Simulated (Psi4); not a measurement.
# A workflow on C2H3N (isocyanomethane)

Wanted: a single-point energy (PBE0-D4/6-31G), then a transition-state search (PBE0-D4/6-31G) of C2H3N (isocyanomethane). 

The calculation is run with Psi4 1.11.

**What was measured.**

NIST CCCBDB quotes, for the gas: dipole moment 3.85 D.

The runs below are set against these values where they give the same quantity.

### Step 1. Starting point

C2H3N: 6 atoms, total charge 0, spin state singlet. As SMILES, `[C-]#[N+]C`. Geometry: relaxed at PBE0-D4/def2-TZVP.

Bond lengths: C1–N2 1.164 Å, N2–C3 1.409 Å, C3–H4 1.091 Å, C3–H5 1.091 Å, C3–H6 1.091 Å. Angles: C1–N2–C3 180.0°, N2–C3–H4 109.9°, N2–C3–H5 109.9°, N2–C3–H6 109.9°, H4–C3–H5 109.1°, H4–C3–H6 109.1°, H5–C3–H6 109.1°.

### Step 2. A single-point energy at PBE0-D4/6-31G (density fitting) (run 1)

input.inp reads:

```
memory 1600 MB

molecule {
  0 1
  C      0.799440    -1.723200     0.884040
  N      0.355210    -0.765800     0.392860
  C     -0.182520     0.393390    -0.201820
  H     -1.130780     0.156250    -0.686030
  H      0.510850     0.783150    -0.948300
  H     -0.352210     1.156210     0.559240
  units angstrom
  symmetry c1
}

set basis 6-31G

e = energy('pbe0-d4')
print_variables()
```

Launch:

```
psi4 input.inp input.out -n 1
```

input.out, cut to the lines that bear on the results:

```text
[...]
  Running in c1 symmetry.
[...]
  Nuclear repulsion =   60.351596915026484
[...]
  Multiplicity = 1
[...]
  Nalpha       = 11
  Nbeta        = 11
[...]
    Number of basis functions: 33
[...]
   @DF-RKS iter   1:  -132.41244375620175   -4.24193e-01   1.29303e-02 DIIS/ADIIS
[...]
   @DF-RKS iter   7:  -132.51003631899462   -1.01792e-07   9.41544e-07 DIIS
[...]
    Orbital Energies [Eh]
    ---------------------
    Doubly Occupied:
       1A    -14.430275     2A    -10.298234     3A    -10.268842
       4A     -0.996321     5A     -0.806772     6A     -0.575107
       7A     -0.494217     8A     -0.494213     9A     -0.351110
      10A     -0.351108    11A     -0.300144
[...]
  @DF-RKS Final Energy:  -132.51003631899462
   => Energetics <=
    Nuclear Repulsion Energy =             60.3515969150264837
    One-Electron Energy =                -296.8721770782411227
    Two-Electron Energy =                 118.1621952157237843
    DFT Exchange-Correlation Energy =     -14.1495670253701391
    Empirical Dispersion Energy =          -0.0020843461336017
    VV10 Nonlocal Energy =                  0.0000000000000000
    Total Energy =                       -132.5100363189946222
[...]
 Multipole Moments:
 ------------------------------------------------------------------------------------
     Multipole            Electronic (a.u.)      Nuclear  (a.u.)        Total (a.u.)
 ------------------------------------------------------------------------------------
 L = 1.  Multiply by 2.5417464519 to convert [e a0] to [Debye]
 Dipole X            :          1.1334927           -1.6928737           -0.5593810
 Dipole Y            :         -2.4434896            3.6493015            1.2058119
 Dipole Z            :          1.2535480           -1.8721552           -0.6186072
 Magnitude           :                                                    1.4661393
[...]
```

Wall time 4.5 s (1 thread of Intel Xeon 6975P-C (Granite Rapids), shared host); peak memory 0.33 GiB.

### Step 3. A saddle-point search at PBE0-D4/6-31G (density fitting, full hess every 0) (run 2)

job.in reads:

```
memory 1600 MB

molecule {
  0 1
  C      1.51061116    -3.25635338     1.67073710
  N      0.67124962    -1.44715227     0.74239781
  C     -0.34491281     0.74339936    -0.38138453
  H     -2.13686451     0.29526971    -1.29640881
  H      0.96536659     1.47993901    -1.79202728
  H     -0.66558044     2.18492024     1.05681044
  units au
  symmetry c1
}

set {
  basis 6-31G
  reference rks
  opt_type ts
  full_hess_every 0
  geom_maxiter 40
}

optimize('pbe0-d4')
```

Launch:

```
psi4 job.in job.out -n 1
```

job.out:

```text
Psi4 1.11 release

gradient() will perform analytic gradient computation.

   => Loading Basis Set <=

    Name: 6-31G
    Role: ORBITAL
    Keyword: BASIS

   => PBE0-D4(BJ,EEQ)ATM: Empirical Dispersion <=

        a1 =       0.400856
        a2 =       5.029288
       alp =      16.000000
        s6 =       1.000000
        s8 =       1.200655
        s9 =       1.000000
        ga =       3.000000
        gc =       2.000000
        wf =       6.000000

         ---------------------------------------------------------
                                   SCF
                              RKS Reference
                        1 Threads,   1525 MiB Core
         ---------------------------------------------------------

  ==> Geometry <==

    Molecular point group: c1
    Full point group: C1

    Geometry (in Bohr), charge = 0, multiplicity = 1:

       Center              X                  Y                   Z               Mass
    ------------   -----------------  -----------------  -----------------  -----------------
         C            0.985670963498    -2.124673711761     1.090123822747    12.000000000000
         N            0.146309423498    -0.315472601761     0.161784532747    14.003074004430
         C           -0.869853006502     1.875079028239    -0.961997807253    12.000000000000
         H           -2.661804706502     1.426949378239    -1.877022087253     1.007825032230
         H            0.440426393498     2.611618678239    -2.372640557253     1.007825032230
         H           -1.190520636502     3.316599908239     0.476197162747     1.007825032230

  Running in c1 symmetry.

  Rotational constants: A =      5.29872  B =      0.33997  C =      0.33997 [cm^-1]
  Rotational constants: A = 158851.69958  B =  10191.98865  C =  10191.98045 [MHz]
  Nuclear repulsion =   60.351603293473346

  Charge       = 0
  Multiplicity = 1
  Electrons    = 22
  Nalpha       = 11
  Nbeta        = 11

  ==> Algorithm <==

  SCF Algorithm Type is DF.
  DIIS enabled.
  MOM disabled.
  Fractional occupation disabled.
  Guess Type is SAD.
  Energy threshold   = 1.00e-08
  Density threshold  = 1.00e-08
  Integral threshold = 1.00e-12

  ==> Primary Basis <==

  Basis Set: 6-31G
    Blend: 6-31G
    Number of shells: 21
    Number of basis functions: 33
    Number of Cartesian functions: 33
    Spherical Harmonics?: false
    Max angular momentum: 1

  ==> DFT Potential <==

   => LibXC <=

    Version 7.1.2

   => Composite Functional: PBE0-D4BJEEQATM <=

    PBE0-d4bjeeqatm Hyb-GGA Exchange-Correlation Functional

    Deriv               =              1
    GGA                 =           TRUE
    Meta                =          FALSE

    Exchange Hybrid     =           TRUE
    MP2 Hybrid          =          FALSE

   => Exchange Functionals <=

    0.7500   Perdew, Burke & Ernzerhof

   => Exact (HF) Exchange <=

    0.2500               HF

   => Correlation Functionals <=

    1.0000   Perdew, Burke & Ernzerhof

   => LibXC Density Thresholds  <==

    XC_HYB_GGA_XC_PBEH:  1.00E-15

   => Molecular Quadrature <=

    Radial Scheme          =       TREUTLER
    Pruning Scheme         =           NONE
    Nuclear Scheme         =       TREUTLER

    Blocking Scheme        =         OCTREE
    BS radius alpha        =              1
    Pruning alpha          =              1
    Radial Points          =             75
    Spherical Points       =            302
    Total Points           =         128698
    Total Blocks           =           1033
    Max Points             =            256
    Max Functions          =             33
    Weights Tolerance      =       1.00E-15

   => Loading Basis Set <=

    Name: (6-31G AUX)
    Role: JKFIT
    Keyword: DF_BASIS_SCF

  ==> Integral Setup <==

  DFHelper Memory: AOs need 0.004 GiB; user supplied 1.002 GiB.
  SCF_SUBTYPE=INCORE selected. In-core MEM_DF algorithm will be used.
  Using in-core AOs.

  ==> MemDFJK: Density-Fitted J/K Matrices <==

    J tasked:                   Yes
    K tasked:                   Yes
    wK tasked:                   No
    Memory [MiB]:              1025
    Algorithm:                 Core
    Schwarz Cutoff:           1E-12
    Mask sparsity (%):       0.1837
    Fitting Condition:        1E-10

   => Auxiliary Basis Set <=

  Basis Set: (6-31G AUX)
    Blend: CC-PVDZ-JKFIT
    Number of shells: 99
    Number of basis functions: 318
    Number of Cartesian functions: 318
    Spherical Harmonics?: false
    Max angular momentum: 3

  Cached 100.0% of DFT collocation blocks in 0.116 [GiB].

  Minimum eigenvalue in the overlap matrix is 5.5059120396E-03.
  Reciprocal condition number of the overlap matrix is 1.2172396538E-03.
    Using symmetric orthogonalization.

  ==> Pre-Iterations <==

  SCF Guess: Superposition of Atomic Densities via on-the-fly atomic UHF (no occupation information).

   -------------------------
    Irrep   Nso     Nmo
   -------------------------
     A         33      33
   -------------------------
    Total      33      33
   -------------------------

  ==> Iterations <==

                           Total Energy        Delta E     RMS |[F,P]|

   @DF-RKS iter SAD:  -131.98825108591760   -1.31988e+02   0.00000e+00
[... 1 line left out ...]
   @DF-RKS iter   2:  -132.41219132783684    2.52374e-04   1.36602e-02 ADIIS/DIIS
[... 1 line left out ...]
   @DF-RKS iter   4:  -132.50984955764096   -1.55994e-02   6.27656e-04 ADIIS/DIIS
[... 1 line left out ...]
   @DF-RKS iter   6:  -132.51003619153067   -1.55514e-05   1.37528e-05 DIIS
[... 1 line left out ...]
   @DF-RKS iter   8:  -132.51003629392426   -6.01489e-10   1.52002e-07 DIIS
[... 1 line left out ...]
  Energy and wave function converged.
[... 33 lines left out ...]
  @DF-RKS Final Energy:  -132.51003629393665
[... 4 lines left out ...]
    One-Electron Energy =                -296.8722999063014640
[... 1 line left out ...]
    DFT Exchange-Correlation Energy =     -14.1495768993398254
[... 1 line left out ...]
    VV10 Nonlocal Energy =                  0.0000000000000000
[... 15 lines left out ...]
 Dipole X            :          1.1334549           -1.6928252           -0.5593704
[... 1 line left out ...]
 Dipole Z            :          1.2535817           -1.8722177           -0.6186359
[... 134 lines left out ...]
                           Total Energy        Delta E     RMS |[F,P]|
[... 2 lines left out ...]
   @DF-RKS iter   1:  -132.41244370163002   -4.24193e-01   1.29303e-02 ADIIS/DIIS
[... 1 line left out ...]
   @DF-RKS iter   3:  -132.49425011366628   -8.20588e-02   5.49680e-03 ADIIS/DIIS
[... 1 line left out ...]
   @DF-RKS iter   5:  -132.51002064014043   -1.71082e-04   1.66625e-04 ADIIS/DIIS
[... 1 line left out ...]
   @DF-RKS iter   7:  -132.51003629332232   -1.01792e-07   9.41544e-07 DIIS
[... 1 line left out ...]
   @DF-RKS iter   9:  -132.51003629393639   -1.26761e-11   6.07743e-09 DIIS
[... 7 lines left out ...]
    Final Occupation by Irrep:
[... 9 lines left out ...]
    Nuclear Repulsion Energy =             60.3516032934733460
[... 1 line left out ...]
    Two-Electron Energy =                 118.1623215644348619
[... 1 line left out ...]
    Empirical Dispersion Energy =          -0.0020843462022938
[... 1 line left out ...]
    Total Energy =                       -132.5100362939363947
[... 15 lines left out ...]
 Dipole Y            :         -2.4434697            3.6492917            1.2058219
[... 18 lines left out ...]
    Weights Tolerance      =       1.00E-15
[... 51 lines left out ...]
	Measures of convergence in internal coordinates in au.
[... 6 lines left out ...]
	  Convergence Criteria     1.00e-06 *    3.00e-04 *             o    1.20e-03 *             o
[... 92 lines left out ...]
                           Total Energy        Delta E     RMS |[F,P]|
[... 2 lines left out ...]
   @DF-RKS iter   1:  -132.36959437166871   -5.57360e-01   1.38236e-02 ADIIS/DIIS
[... 1 line left out ...]
   @DF-RKS iter   3:  -132.45782652360052   -1.89769e-01   5.50112e-03 ADIIS/DIIS
[... 1 line left out ...]
   @DF-RKS iter   5:  -132.47606767408939   -2.13057e-04   1.42057e-04 ADIIS/DIIS
[... 1 line left out ...]
   @DF-RKS iter   7:  -132.47607971411691   -3.98711e-07   4.65195e-06 DIIS
[... 1 line left out ...]
   @DF-RKS iter   9:  -132.47607973019069   -5.49988e-10   8.95944e-08 DIIS
[... 1 line left out ...]
   @DF-RKS iter  11:  -132.47607973019626   -2.27374e-13   1.01097e-09 DIIS
[... 28 lines left out ...]
    Final Occupation by Irrep:
[... 9 lines left out ...]
    Nuclear Repulsion Energy =             61.1756950907374062
[... 1 line left out ...]
    Two-Electron Energy =                 118.9163639855687933
[... 1 line left out ...]
    Empirical Dispersion Energy =          -0.0021359398457943
[... 1 line left out ...]
    Total Energy =                       -132.4760797301962612
[... 13 lines left out ...]
 L = 1.  Multiply by 2.5417464519 to convert [e a0] to [Debye]
 Dipole X            :          0.0460210           -0.5430433           -0.4970223
 Dipole Y            :         -4.2608730            5.1894465            0.9285735
 Dipole Z            :          3.8801367           -4.3061713           -0.4260345
 Magnitude           :                                                    1.1361274

 ------------------------------------------------------------------------------------

	total time  =          1 seconds =       0.02 minutes

         ------------------------------------------------------------
                                   SCF GRAD
         ------------------------------------------------------------

  ==> Geometry <==

    Molecular point group: c1
    Full point group: C1

    Geometry (in Bohr), charge = 0, multiplicity = 1:

       Center              X                  Y                   Z               Mass
    ------------   -----------------  -----------------  -----------------  -----------------
         C            0.362967887957    -1.703677975482     1.305988066736    12.000000000000
         N            0.772299580084    -0.334676844549    -0.417912567497    14.003074004430
         C           -0.768381732909     1.785159360316    -0.969016256212    12.000000000000
         H           -2.592517283489     1.143087668334    -1.695059633467     1.007825032230
         H            0.146658691232     2.948603980493    -2.413808883707     1.007825032230
         H           -1.070798711885     2.951604490321     0.706254340631     1.007825032230

  Nuclear repulsion =   61.175695090737406

   => Molecular Quadrature <=

    Radial Scheme          =       TREUTLER
    Pruning Scheme         =           NONE
    Nuclear Scheme         =       TREUTLER

    Blocking Scheme        =         OCTREE
    BS radius alpha        =              1
    Pruning alpha          =              1
    Radial Points          =             75
    Spherical Points       =            302
    Total Points           =         128668
    Total Blocks           =           1025
    Max Points             =            256
    Max Functions          =             33
    Weights Tolerance      =       1.00E-15

  -Total Gradient:
     Atom            X                  Y                   Z
    ------   -----------------  -----------------  -----------------
       1       -0.019579829753     0.047567019597    -0.027196729076
       2        0.009647245288    -0.002953920381    -0.007711202988
       3        0.004722324248    -0.040703056750     0.034610573144
       4        0.000068135530    -0.002984333521     0.000765076899
       5        0.004699777281    -0.000931679756    -0.001195490052
       6        0.000446768471     0.000023529234     0.000707335369

	total time  =          0 seconds =       0.00 minutes

    			-----------------------------------------

    			 OPTKING 3.0: for geometry optimizations

    			        with contributions from

    			-----------------------------------------

	                            ===> Fragment 1 <==

	 Z (Atomic Numbers)          Masses                          Geom
	       6.000000            12.000000          0.36296789 -1.70367798  1.30598807
	       7.000000            14.003074          0.77229958 -0.33467684 -0.41791257
	       6.000000            12.000000         -0.76838173  1.78515936 -0.96901626
	       1.000000             1.007825         -2.59251728  1.14308767 -1.69505963
	       1.000000             1.007825          0.14665869  2.94860398 -2.41380888
	       1.000000             1.007825         -1.07079871  2.95160449  0.70625434

	 - Coordinate -           - BOHR/RAD -       - ANG/DEG -
	 R(1,2)           =         2.239096           1.184878
	 R(2,3)           =         2.677895           1.417081
	 R(3,4)           =         2.065639           1.093089
[... 9 lines of this table left out ...]
	 B(5,3,6)         =         1.890140         108.297017

	        --- Internal Coordinate Step in ANG or DEG, aJ/ANG or AJ/DEG ---
	-------------------------------------------------------------------------------
	           Coordinate      Previous         Force          Change          New
	           ----------      --------        ------          ------        ------
	               R(1,2)       1.18488        0.38256        0.01207       1.19695
	               R(2,3)       1.41708        0.39720        0.02226       1.43934
	               R(3,4)       1.09309       -0.00496       -0.00074       1.09235
[... 9 lines of this table left out ...]
	             B(5,3,6)     108.29702       -0.00014        0.17226     108.46928
	-------------------------------------------------------------------------------

	                                 ==> Convergence Check <==

	Measures of convergence in internal coordinates in au.

	Criteria marked as inactive (o), active & met (*), and active & unmet ( ).

	----------------------------------------------------------------------------------------------
	   Step    Total Energy     Delta E     Max Force     RMS Force      Max Disp      RMS Disp
	----------------------------------------------------------------------------------------------
	  Convergence Criteria     1.00e-06 *    3.00e-04 *             o    1.20e-03 *             o
	----------------------------------------------------------------------------------------------
	    40    -132.47607973    3.47e-02      7.85e-02      2.87e-02 o    2.45e-01      6.93e-02 o  ~
	----------------------------------------------------------------------------------------------

Next Geometry in Ang
	Fragment 1 (Ang)

	    C   0.3085915805  -1.0189638139   0.7009277271
	    N   0.3436983693  -0.1850946684  -0.1570416004
	    C  -0.4296531633   0.9732701352  -0.5201176059
	    H  -1.3940276276   0.6575910352  -0.9245483654
	    H   0.0986820192   1.5466340635  -1.2862159968
	    H  -0.5940785112   1.6197297861   0.3435779583

    Structure for next step:
    Molecular point group: c1
    Full point group: C1

    Geometry (in Bohr), charge = 0, multiplicity = 1:

    C            0.583153571851    -1.925562539964     1.324561438044
    N            0.649495787659    -0.349778230490    -0.296765615012
    C           -0.811926807586     1.839214001576    -0.982879828125
    H           -2.634330427485     1.242666959008    -1.747143200375
    H            0.186481989712     2.922714796330    -2.430595972063
    H           -1.122645683162     3.060845692972     0.649268244015

PsiException: Could not converge geometry optimization in 40 iterations.

psi4.driver.p4util.exceptions.OptimizationConvergenceError: Could not converge geometry optimization in 40 iterations.

Printing out the relevant lines from the Psithon --> Python processed input file:
    core.set_global_option("BASIS", "6-31G")
    core.set_global_option("REFERENCE", "rks")
    core.set_global_option("OPT_TYPE", "ts")
    core.set_global_option("FULL_HESS_EVERY", 0)
    core.set_global_option("GEOM_MAXITER", 40)
--> optimize('pbe0-d4')

!-------------------------------------------------------------!
!                                                             !
!  Could not converge geometry optimization in 40 iterations. !
!                                                             !
!-------------------------------------------------------------!

    Psi4 run time: 0:02:28.89

[set-up sections that repeat, and orbital energies of the middle runs, are left out above]
```

It took 2.5 min on 1 thread of Intel Xeon 6975P-C (Granite Rapids), shared host; peak memory 0.36 GiB.

The run stopped without converging.

### Step 4. Results

| quantity | value |
| --- | --- |
| run 1, PBE0-D4/6-31G: total energy | -132.51004 Eh |
| run 1, PBE0-D4/6-31G: dipole moment | 3.73 D |
| run 1, PBE0-D4/6-31G: HOMO energy | -8.17 eV |
| run 1, PBE0-D4/6-31G: LUMO energy | 1.28 eV |
| run 1, PBE0-D4/6-31G: HOMO–LUMO gap | 9.45 eV |
| run 1, PBE0-D4/6-31G: dispersion energy | -5.47 kJ/mol |
| run 2, PBE0-D4/6-31G | no result (not converged) |

What this shows: At PBE0-D4/6-31G: The measured dipole moment is 3.85 D (NIST CCCBDB); the computed value is 0.12 D (3 %) too low. 1 of the 2 runs did not end normally.
